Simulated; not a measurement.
# AlPH (doublet): the correlation ladder at distance Al1–H3 = 1.581 Å, 6-31G

Aim: climb from Hartree-Fock through coupled cluster and multireference methods for AlPH (doublet) at one geometry and basis, and see what each rung misses.

The runs use an electronic-structure code, Gaussian basis; 6-31G, core rule «outside noble gas», up to 10 orbitals frozen.

The runs, in order: UHF; CCSD(T) on ROHF; CCSD(T) on UHF; BCCD(T) on ROHF; CISD; CCSDT(Q) on ROHF; CCSDT(Q) on UHF; CISDTQ; CCSDTQ on ROHF; CASSCF and MRCISD+Q, 3 electrons in 3 orbitals; CASSCF and NEVPT2, 3 electrons in 3 orbitals; CASSCF and MRCISD+Q, 9 electrons in 9 orbitals; CASSCF and NEVPT2, 9 electrons in 9 orbitals; Full CI.

18 further runs of the same task are left out: 1 for a known fault of the program, 15 that didn't finish, 2 set aside as unsound or not needed.

## (1) What is computed

The geometry derives from a PBE0/def2-TZVP stationary point (not a proven minimum). One bond is set to the value named and the two fragments are kept rigid.

3 atoms, charge 0, spin multiplicity 2.

Atoms are counted from 1 here; the program's logs count them from 0.

Bond lengths: Al1–P2 2.144 Å, Al1–H3 1.581 Å. Angles: P2–Al1–H3 180.0°.

In the tables R marks a restricted open-shell determinant and U an unrestricted one; 'pair' is the active space of 3 electrons in 3 orbitals; 'valence' is the active space of 9 electrons in 9 orbitals; energies count from the table's Hartree-Fock row.

## (2) UHF

File in.yaml:

```yaml
crystal:
  periodic: [false, false, false]
  atoms:
    - {symbol: Al, position_ang: [0.000000, 0.000000, 0.187600]}
    - {symbol: P, position_ang: [0.000000, 0.000000, -1.956600]}
    - {symbol: H, position_ang: [0.000000, 0.000000, 1.769000]}
basis:
  gaussian: {orbitals: 6-31G}
magnetization: {spin_polarized: true, initial_magnetization: 1}
hamiltonian: {xc: hf}
output: {orbitals: {seedname: orbitals}}
```

The run is started by

```bash
> dft run in.yaml --threads 1 --pin off --events-out ev --progress --plain --max-ram 2393MiB
```

What it wrote:

```text
Functional definition: HF
  name "HF"
  cite "Fock, Z. Phys. 61, 126 (1930) doi:10.1007/BF01340294"
  parent pbe
  exchange = exact_x
  correlation = 0
310 factors; integrals over basis functions are off by at most 1.3e-4 eV
mean field evaluation 1: about -15866.2390 eV, gradient 9.0e0 eV
mean field evaluation 2: about -15866.2420 eV, gradient 9.0e0 eV
mean field evaluation 4: about -15867.1623 eV, gradient 9.1e-1 eV
mean field evaluation 8: about -15867.2128 eV, gradient 2.3e-1 eV
mean field evaluation 16: about -15860.2221 eV, gradient 1.3e1 eV
mean field evaluation 32: about -15867.0813 eV, gradient 7.0e-1 eV
mean field evaluation 64: about -15866.9316 eV, gradient 4.8e0 eV
mean field -15867.21495195 eV, -583.1093942995 hartree, gradient 1.2e-5 eV, S^2 0.912582; 1 other end points of the search recorded, 0 dependent functions left out
reference -15867.21495195 eV, -583.1093942995 hartree; 15, 14 occupied and 13, 14 virtual orbitals, 310 factors
Total energy: -15867.21495195 eV, -583.1093942995 hartree
```

Run time: 0.3 s. Hardware: 1 thread of Arm Neoverse V2, shared host.

From the report: ⟨S²⟩ of the determinant 0.913 (pure doublet: 0.75).

## (3) CCSD(T) on ROHF

Edit in.yaml of step 2 so:

```diff
@@ -8,4 +8,3 @@
   gaussian: {orbitals: 6-31G}
-magnetization: {spin_polarized: true, initial_magnetization: 1}
-hamiltonian: {xc: hf}
-output: {orbitals: {seedname: orbitals}}
+magnetization: {spin_polarized: false, initial_magnetization: 1}
+correlation: {method: ccsd_t, electrons: outside_noble_gas}
```

The command is unchanged.

What it wrote (excerpt; [...] marks lines left out):

```text
Functional definition: HF
  name "HF"
  cite "Fock, Z. Phys. 61, 126 (1930) doi:10.1007/BF01340294"
  parent pbe
[...]
310 factors; integrals over basis functions are off by at most 1.3e-4 eV
[...]
mean field -15867.15779347 eV, -583.1072937642 hartree, gradient 2.3e-6 eV, S^2 0.750000; 4 other end points of the search recorded, 0 dependent functions left out
[...]
determinant -15867.15779347 eV, -583.1072937642 hartree, with singles and doubles -15869.79764737 eV, -583.2043066055 hartree
determinant -15865.22020593 eV, -583.0360887356 hartree, with singles and doubles -15868.25902816 eV, -583.1477633927 hartree
10 core orbitals not correlated: weight in the atoms' cores, before any rotation towards them, 1.000 or more for the frozen orbitals, at most 0.000 for the correlated occupied ones
reference -15867.15779347 eV, -583.1072937642 hartree; 5, 4 occupied and 13, 14 virtual orbitals, 310 factors
second order -2.10086418 eV of doubles, -0.00919516 eV of singles
cycle   1  -2.64069454 eV  change   -8.4e-4 eV  update   1.9e-3
[...]
cycle   9  -2.64208221 eV  change    1.1e-6 eV  update   3.3e-6
perturbative correction -0.10209051 eV, -0.0037517572 hartree
Total energy: -15869.90196620 eV, -583.2081402518 hartree
```

Wall time 0.78 s (1 thread of Arm Neoverse V2, shared host).

From the report: correlation -2.7442 eV; T1 0.037; largest double amplitude 0.12.

## (4) CCSD(T) on UHF

Edit in.yaml of step 3 so:

```diff
@@ -8,3 +8,3 @@
   gaussian: {orbitals: 6-31G}
-magnetization: {spin_polarized: false, initial_magnetization: 1}
+magnetization: {spin_polarized: true, initial_magnetization: 1}
 correlation: {method: ccsd_t, electrons: outside_noble_gas}
```

Same command.

What it wrote (excerpt; [...] marks lines left out):

```text
Functional definition: HF
  name "HF"
  cite "Fock, Z. Phys. 61, 126 (1930) doi:10.1007/BF01340294"
  parent pbe
[...]
310 factors; integrals over basis functions are off by at most 1.3e-4 eV
[...]
mean field -15867.21495195 eV, -583.1093942995 hartree, gradient 2.8e-6 eV, S^2 0.912582; 11 other end points of the search recorded, 0 dependent functions left out
determinant -15867.21495195 eV, -583.1093942995 hartree, with singles and doubles -15869.80220195 eV, -583.2044739832 hartree
determinant -15865.44762515 eV, -583.0444462376 hartree, with singles and doubles -15868.26169658 eV, -583.1478614554 hartree
determinant -15864.92869012 eV, -583.0253757269 hartree, with singles and doubles -15866.81037400 eV, -583.0945263343 hartree
determinant -15864.46002871 eV, -583.0081527379 hartree, with singles and doubles -15866.53579447 eV, -583.0844357225 hartree
determinant -15864.08378593 eV, -582.9943260708 hartree, with singles and doubles -15866.44774466 eV, -583.0811999518 hartree
determinant -15863.80077822 eV, -582.9839257291 hartree, with singles and doubles -15866.78958866 eV, -583.0937624870 hartree
10 core orbitals not correlated: weight in the atoms' cores, before any rotation towards them, 1.000 or more for the frozen orbitals, at most 0.000 for the correlated occupied ones
reference -15867.21495195 eV, -583.1093942995 hartree; 5, 4 occupied and 13, 14 virtual orbitals, 310 factors
second order -1.95626144 eV of doubles, -0.00000000 eV of singles
cycle   1  -2.58874997 eV  change   -1.5e-3 eV  update   2.9e-3
[...]
cycle   9  -2.59185971 eV  change   -4.7e-6 eV  update   4.6e-6
perturbative correction -0.08790771 eV, -0.0032305487 hartree
Total energy: -15869.89471937 eV, -583.2078739358 hartree
```

Run time: 1.2 s. Hardware: 1 thread of Arm Neoverse V2, shared host.

From the report: ⟨S²⟩ of the determinant 0.913 (pure doublet: 0.75); correlation -2.6798 eV; T1 0.052; largest double amplitude 0.13.

## (5) BCCD(T) on ROHF

Edit in.yaml of step 4 so:

```diff
@@ -8,3 +8,3 @@
   gaussian: {orbitals: 6-31G}
-magnetization: {spin_polarized: true, initial_magnetization: 1}
-correlation: {method: ccsd_t, electrons: outside_noble_gas}
+magnetization: {spin_polarized: false, initial_magnetization: 1}
+correlation: {method: bccd_t, electrons: outside_noble_gas}
```

Same command.

What it wrote (excerpt; [...] marks lines left out):

```text
Functional definition: HF
  name "HF"
  cite "Fock, Z. Phys. 61, 126 (1930) doi:10.1007/BF01340294"
  parent pbe
[...]
310 factors; integrals over basis functions are off by at most 1.3e-4 eV
[...]
mean field -15867.15779347 eV, -583.1072937642 hartree, gradient 2.3e-6 eV, S^2 0.750000; 4 other end points of the search recorded, 0 dependent functions left out
[...]
determinant -15867.15779347 eV, -583.1072937642 hartree, with singles and doubles -15869.79764737 eV, -583.2043066055 hartree
determinant -15865.22020593 eV, -583.0360887356 hartree, with singles and doubles -15868.25902816 eV, -583.1477633927 hartree
10 core orbitals not correlated: weight in the atoms' cores, before any rotation towards them, 1.000 or more for the frozen orbitals, at most 0.000 for the correlated occupied ones
reference -15867.15779347 eV, -583.1072937642 hartree; 5, 4 occupied and 13, 14 virtual orbitals, 310 factors
second order -2.10086418 eV of doubles, -0.00919516 eV of singles
cycle   1  -2.62311500 eV  change    1.7e-2 eV  update   3.0e-2
[...]
cycle  11  -2.61738890 eV  change   -6.9e-7 eV  update   5.3e-6
perturbative correction -0.12180105 eV, -0.0044761061 hartree
Total energy: -15869.89698342 eV, -583.2079571381 hartree
```

Run time: 0.84 s. Hardware: 1 thread of Arm Neoverse V2, shared host.

From the report: correlation -2.7392 eV; largest double amplitude 0.12.

## (6) CISD

Edit in.yaml of step 5 so:

```diff
@@ -9,2 +9,2 @@
 magnetization: {spin_polarized: false, initial_magnetization: 1}
-correlation: {method: bccd_t, electrons: outside_noble_gas}
+correlation: {active_space: {ras: {orbitals: [4, 1, 13], electrons: 9, max_holes: 2, max_particles: 2}, fixed_orbitals: true}}
```

The command is unchanged.

What it wrote:

```text
Functional definition: HF
  name "HF"
  cite "Fock, Z. Phys. 61, 126 (1930) doi:10.1007/BF01340294"
  parent pbe
  exchange = exact_x
  correlation = 0
310 factors; integrals over basis functions are off by at most 1.3e-4 eV
mean field evaluation 1: about -15866.2633 eV, gradient 1.2e1 eV
mean field evaluation 2: about -15866.2662 eV, gradient 1.2e1 eV
mean field evaluation 4: about -15867.1255 eV, gradient 1.7e0 eV
mean field evaluation 8: about -15867.1578 eV, gradient 3.4e-3 eV
mean field evaluation 16: about -15867.1618 eV, gradient 3.0e-3 eV
mean field evaluation 32: about -15865.3847 eV, gradient 1.1e0 eV
mean field -15867.15779347 eV, -583.1072937642 hartree, gradient 2.3e-6 eV, S^2 0.750000; 4 other end points of the search recorded, 0 dependent functions left out
reference -15867.15779347 eV, -583.1072937642 hartree; 15, 14 occupied and 13, 14 virtual orbitals, 310 factors
state -15869.65338938 eV, -583.1990052222 hartree
Total energy: -15869.65338938 eV, -583.1990052222 hartree
```

It took 0.63 s on 1 thread of Arm Neoverse V2, shared host.

From the report: 2,264 determinants.

## (7) CCSDT(Q) on ROHF

Edit in.yaml of step 6 so:

```diff
@@ -9,2 +9,2 @@
 magnetization: {spin_polarized: false, initial_magnetization: 1}
-correlation: {active_space: {ras: {orbitals: [4, 1, 13], electrons: 9, max_holes: 2, max_particles: 2}, fixed_orbitals: true}}
+correlation: {method: ccsdt_q, electrons: outside_noble_gas}
```

Same command.

What it wrote (excerpt; [...] marks lines left out):

```text
Functional definition: HF
  name "HF"
  cite "Fock, Z. Phys. 61, 126 (1930) doi:10.1007/BF01340294"
  parent pbe
[...]
546 factors; integrals over basis functions are off by at most 7.5e-8 eV
[...]
mean field -15867.15789913 eV, -583.1072976473 hartree, gradient 2.3e-6 eV, S^2 0.750000; 4 other end points of the search recorded, 0 dependent functions left out
[...]
determinant -15867.15789913 eV, -583.1072976473 hartree, with singles and doubles -15869.79774768 eV, -583.2043102922 hartree
determinant -15865.22033183 eV, -583.0360933621 hartree, with singles and doubles -15868.25914381 eV, -583.1477676427 hartree
10 core orbitals not correlated: weight in the atoms' cores, before any rotation towards them, 1.000 or more for the frozen orbitals, at most 0.000 for the correlated occupied ones
reference -15867.15789913 eV, -583.1072976473 hartree; 5, 4 occupied and 13, 14 virtual orbitals, 546 factors
second order -2.10088733 eV of doubles, -0.00919482 eV of singles
cycle   1  -2.38691055 eV  change   -2.8e-1 eV  update   1.1e-1
[...]
cycle  18  -2.77544566 eV  change    6.5e-7 eV  update   1.1e-6
perturbative correction -0.00233808 eV, -0.0000859227 hartree
Total energy: -15869.93568287 eV, -583.2093793168 hartree
```

It took 3.5 s on 1 thread of Arm Neoverse V2, shared host.

From the report: correlation -2.7778 eV; T1 0.033; largest double amplitude 0.13.

## (8) CCSDT(Q) on UHF

Edit in.yaml of step 7 so:

```diff
@@ -8,3 +8,3 @@
   gaussian: {orbitals: 6-31G}
-magnetization: {spin_polarized: false, initial_magnetization: 1}
+magnetization: {spin_polarized: true, initial_magnetization: 1}
 correlation: {method: ccsdt_q, electrons: outside_noble_gas}
```

Launched as before.

What it wrote (excerpt; [...] marks lines left out):

```text
Functional definition: HF
  name "HF"
  cite "Fock, Z. Phys. 61, 126 (1930) doi:10.1007/BF01340294"
  parent pbe
[...]
546 factors; integrals over basis functions are off by at most 7.5e-8 eV
[...]
mean field -15867.21505432 eV, -583.1093980615 hartree, gradient 2.0e-6 eV, S^2 0.912579; 11 other end points of the search recorded, 0 dependent functions left out
determinant -15867.21505432 eV, -583.1093980615 hartree, with singles and doubles -15869.80230271 eV, -583.2044776862 hartree
determinant -15865.44775294 eV, -583.0444509337 hartree, with singles and doubles -15868.26181241 eV, -583.1478657118 hartree
determinant -15864.92880961 eV, -583.0253801180 hartree, with singles and doubles -15866.81049277 eV, -583.0945306987 hartree
determinant -15864.46012555 eV, -583.0081562965 hartree, with singles and doubles -15866.53589199 eV, -583.0844393064 hartree
determinant -15864.08388359 eV, -582.9943296597 hartree, with singles and doubles -15866.44783910 eV, -583.0812034222 hartree
determinant -15863.80087490 eV, -582.9839292820 hartree, with singles and doubles -15866.78970050 eV, -583.0937665971 hartree
10 core orbitals not correlated: weight in the atoms' cores, before any rotation towards them, 1.000 or more for the frozen orbitals, at most 0.000 for the correlated occupied ones
reference -15867.21505432 eV, -583.1093980615 hartree; 5, 4 occupied and 13, 14 virtual orbitals, 546 factors
second order -1.95628557 eV of doubles, -0.00000000 eV of singles
cycle   1  -2.27044851 eV  change   -3.1e-1 eV  update   9.6e-2
[...]
cycle  20  -2.71875249 eV  change    2.1e-8 eV  update   2.6e-7
perturbative correction -0.00665102 eV, -0.0002444205 hartree
Total energy: -15869.94045782 eV, -583.2095547930 hartree
```

Run time: 3.7 s. Hardware: 1 thread of Arm Neoverse V2, shared host.

From the report: ⟨S²⟩ of the determinant 0.913 (pure doublet: 0.75); correlation -2.7254 eV; T1 0.054; largest double amplitude 0.14.

## (9) CISDTQ

Edit in.yaml of step 8 so:

```diff
@@ -8,3 +8,3 @@
   gaussian: {orbitals: 6-31G}
-magnetization: {spin_polarized: true, initial_magnetization: 1}
-correlation: {method: ccsdt_q, electrons: outside_noble_gas}
+magnetization: {spin_polarized: false, initial_magnetization: 1}
+correlation: {active_space: {ras: {orbitals: [4, 1, 13], electrons: 9, max_holes: 4, max_particles: 4}, fixed_orbitals: true}}
```

The command is unchanged.

What it wrote:

```text
Functional definition: HF
  name "HF"
  cite "Fock, Z. Phys. 61, 126 (1930) doi:10.1007/BF01340294"
  parent pbe
  exchange = exact_x
  correlation = 0
310 factors; integrals over basis functions are off by at most 1.3e-4 eV
mean field evaluation 1: about -15866.2633 eV, gradient 1.2e1 eV
mean field evaluation 2: about -15866.2662 eV, gradient 1.2e1 eV
mean field evaluation 4: about -15867.1255 eV, gradient 1.7e0 eV
mean field evaluation 8: about -15867.1578 eV, gradient 3.4e-3 eV
mean field evaluation 16: about -15867.1618 eV, gradient 3.0e-3 eV
mean field evaluation 32: about -15865.3847 eV, gradient 1.1e0 eV
mean field -15867.15779347 eV, -583.1072937642 hartree, gradient 2.3e-6 eV, S^2 0.750000; 4 other end points of the search recorded, 0 dependent functions left out
reference -15867.15779347 eV, -583.1072937642 hartree; 15, 14 occupied and 13, 14 virtual orbitals, 310 factors
state -15869.92348022 eV, -583.2089308774 hartree
Total energy: -15869.92348022 eV, -583.2089308774 hartree
```

Run time: 6 s. Hardware: 1 thread of Arm Neoverse V2, shared host.

From the report: 257,642 determinants.

## (10) CCSDTQ on ROHF

Edit in.yaml of step 9 so:

```diff
@@ -9,2 +9,2 @@
 magnetization: {spin_polarized: false, initial_magnetization: 1}
-correlation: {active_space: {ras: {orbitals: [4, 1, 13], electrons: 9, max_holes: 4, max_particles: 4}, fixed_orbitals: true}}
+correlation: {method: ccsdtq, electrons: outside_noble_gas}
```

Launched as before.

What it wrote (excerpt; [...] marks lines left out):

```text
Functional definition: HF
  name "HF"
  cite "Fock, Z. Phys. 61, 126 (1930) doi:10.1007/BF01340294"
  parent pbe
[...]
546 factors; integrals over basis functions are off by at most 7.5e-8 eV
[...]
mean field -15867.15789913 eV, -583.1072976473 hartree, gradient 2.3e-6 eV, S^2 0.750000; 4 other end points of the search recorded, 0 dependent functions left out
[...]
determinant -15867.15789913 eV, -583.1072976473 hartree, with singles and doubles -15869.79774768 eV, -583.2043102922 hartree
determinant -15865.22033183 eV, -583.0360933621 hartree, with singles and doubles -15868.25914381 eV, -583.1477676427 hartree
10 core orbitals not correlated: weight in the atoms' cores, before any rotation towards them, 1.000 or more for the frozen orbitals, at most 0.000 for the correlated occupied ones
reference -15867.15789913 eV, -583.1072976473 hartree; 5, 4 occupied and 13, 14 virtual orbitals, 546 factors
second order -2.10088733 eV of doubles, -0.00919482 eV of singles
cycle   1  -2.38691055 eV  change   -2.8e-1 eV  update   1.1e-1
[...]
cycle  22  -2.77962171 eV  change   -6.5e-7 eV  update   4.9e-7
Total energy: -15869.93752085 eV, -583.2094468612 hartree
```

Wall time 32 s (1 thread of Arm Neoverse V2, shared host); peak memory 0.32 GiB.

From the report: correlation -2.7796 eV; T1 0.032; largest double amplitude 0.13.

## (11) CASSCF and MRCISD+Q, 3 electrons in 3 orbitals

Edit in.yaml of step 10 so:

```diff
@@ -9,2 +9,2 @@
 magnetization: {spin_polarized: false, initial_magnetization: 1}
-correlation: {method: ccsdtq, electrons: outside_noble_gas}
+correlation: {method: fic_mrcisd_q, electrons: outside_noble_gas, active_space: {window: {electrons: 3, orbitals: 3}}}
```

Same command.

What it wrote (excerpt; [...] marks lines left out):

```text
Functional definition: HF
  name "HF"
  cite "Fock, Z. Phys. 61, 126 (1930) doi:10.1007/BF01340294"
  parent pbe
[...]
310 factors; integrals over basis functions are off by at most 1.3e-4 eV
[...]
mean field -15867.15779347 eV, -583.1072937642 hartree, gradient 2.3e-6 eV, S^2 0.750000; 4 other end points of the search recorded, 0 dependent functions left out
reference -15867.15779347 eV, -583.1072937642 hartree; 15, 14 occupied and 13, 14 virtual orbitals, 310 factors
state -15867.59303493 eV, -583.1232885927 hartree
contracted CI cycle   1: correlation 0.00000000 eV, 0.0000000000 hartree, residual 8.31e0 eV
contracted CI cycle   2: correlation -1.93977190 eV, -0.0712853025 hartree, residual 1.84e0 eV
contracted CI cycle   3: correlation -2.09226256 eV, -0.0768892310 hartree, residual 8.81e-1 eV
[...]
contracted CI cycle   2: correlation -2.00201251 eV, -0.0735726027 hartree, residual 1.94e0 eV
contracted CI cycle   3: correlation -2.13959880 eV, -0.0786288057 hartree, residual 6.47e-1 eV
contracted CI cycle   4: correlation -2.15491679 eV, -0.0791917312 hartree, residual 2.38e-1 eV
contracted CI cycle   5: correlation -2.15686259 eV, -0.0792632382 hartree, residual 8.61e-2 eV
contracted CI cycle   6: correlation -2.15712080 eV, -0.0792727274 hartree, residual 2.74e-2 eV
contracted CI cycle   7: correlation -2.15714901 eV, -0.0792737639 hartree, residual 1.04e-2 eV
contracted CI cycle   8: correlation -2.15715300 eV, -0.0792739105 hartree, residual 4.03e-3 eV
contracted CI cycle   9: correlation -2.15715360 eV, -0.0792739325 hartree, residual 1.45e-3 eV
state -15867.56549399 eV, -583.1222764821 hartree; corrected -15869.90628286 eV, -583.2082988862 hartree
state -15867.59303493 eV, -583.1232885927 hartree; corrected -15869.91754524 eV, -583.2087127709 hartree
[...]
Total energy: -15869.91754524 eV, -583.2087127709 hartree
```

Run time: 1.2 s. Hardware: 1 thread of Arm Neoverse V2, shared host.

From the report: 5 determinants; active occupations 1.97, 1.00, 0.03.

## (12) CASSCF and NEVPT2, 3 electrons in 3 orbitals

Edit in.yaml of step 11 so:

```diff
@@ -9,2 +9,2 @@
 magnetization: {spin_polarized: false, initial_magnetization: 1}
-correlation: {method: fic_mrcisd_q, electrons: outside_noble_gas, active_space: {window: {electrons: 3, orbitals: 3}}}
+correlation: {method: sc_nevpt2, electrons: outside_noble_gas, active_space: {window: {electrons: 3, orbitals: 3}}}
```

The command is unchanged.

What it wrote (excerpt; [...] marks lines left out):

```text
Functional definition: HF
  name "HF"
  cite "Fock, Z. Phys. 61, 126 (1930) doi:10.1007/BF01340294"
  parent pbe
[...]
310 factors; integrals over basis functions are off by at most 1.3e-4 eV
[...]
mean field -15867.15779347 eV, -583.1072937642 hartree, gradient 2.3e-6 eV, S^2 0.750000; 4 other end points of the search recorded, 0 dependent functions left out
reference -15867.15779347 eV, -583.1072937642 hartree; 15, 14 occupied and 13, 14 virtual orbitals, 310 factors
state -15867.59303493 eV, -583.1232885927 hartree
state -15867.59303493 eV, -583.1232885927 hartree; corrected -15869.27920479 eV, -583.1852541923 hartree
state -15867.56549399 eV, -583.1222764821 hartree
state -15867.56549399 eV, -583.1222764821 hartree; corrected -15869.34308552 eV, -583.1876017656 hartree
state -15867.56549399 eV, -583.1222764821 hartree; corrected -15869.34308552 eV, -583.1876017656 hartree
WARN: the results are in doubt because another end's mean lies 0.028 eV lower, and its corrected mean 0.064 eV higher
Total energy: -15869.34308552 eV, -583.1876017656 hartree
In doubt: another end's mean lies 0.028 eV lower, and its corrected mean 0.064 eV higher
```

Run time: 0.84 s. Hardware: 1 thread of Arm Neoverse V2, shared host.

From the report: 9 determinants; active occupations 1.92, 1.00, 0.08. The program marks this result as in doubt; its last lines say why.

[end of part 1 of 2]
